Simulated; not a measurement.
According to DFT-r²SCAN with PAW potentials, KTaO3 in the cubic perovskite structure (Pm-3m) relaxes to a = 3.989 Å. K has 12 nearest neighbours from 2.82 Å (cuboctahedral); Ta has 6 nearest neighbours from 1.99 Å (octahedral). Against the elements it lies at -2.91 eV/atom, with no fitted shifts.

The Kohn–Sham gap is 2.64 eV (indirect). The valence maximum lies at R and the conduction minimum at Γ. HSE06 on the same cell gives 3.58 eV. Gap from r²SCAN with spin–orbit coupling: 2.49 eV.

An equation-of-state fit gives a bulk modulus of 210 GPa. The relaxed-ion elastic constants in GPa are C11 = 463, C12 = 83.4, C44 = 108. The elastic constants imply a Debye temperature near 622 K. Perturbation theory gives ε∞ = 4.89. Letting the ions move raises it to ε0 = 1540. Born charges are K +1.13, Ta +8.54, O -3.23 e. The phonon dispersion is stable (no imaginary branch). Without the LO–TO term the highest mode at Γ lies at 532 cm^-1. Bader charges are K +0.84, Ta +3.04, O -1.29 e.

Measured, for comparison: gap (eV) 3.64 [indirect; temperature not stated; as given in Burak Himmetoglu, Anderson Janotti, Journal of Physics Condensed Matter (2016), arXiv:1601.06205] against 2.64 (2.49 with spin–orbit coupling); HSE06 3.58; B₀ (GPa) 220 [temperature not stated; as given in S. Tinte, M. G. Stachiotti, C. O. Rodriguez et al., Physical review. B, Condensed matter (1998), arXiv:cond-mat/9809379] against 210; ε∞ 4.59 [room temperature; 300 K; as given in Yoshimasa Fujii, Tunetaro Sakudo, Journal of the Physical Society of Japan (1976), doi:10.1143/jpsj.41.888] against 4.89. The calculation is for a static lattice.

Symmetry was held in the r²SCAN relaxation. No spin polarisation was allowed. The references are the lowest solids computed at this level, not always the standard phases (solids in place of the gases). Spin–orbit coupling is left out wherever it is not named.

Potentials: the earlier of the program's two PAW sets. The files were generated under PBE; for other functionals the program regenerates the frozen cores, and for LDA and PBEsol the local potential too.
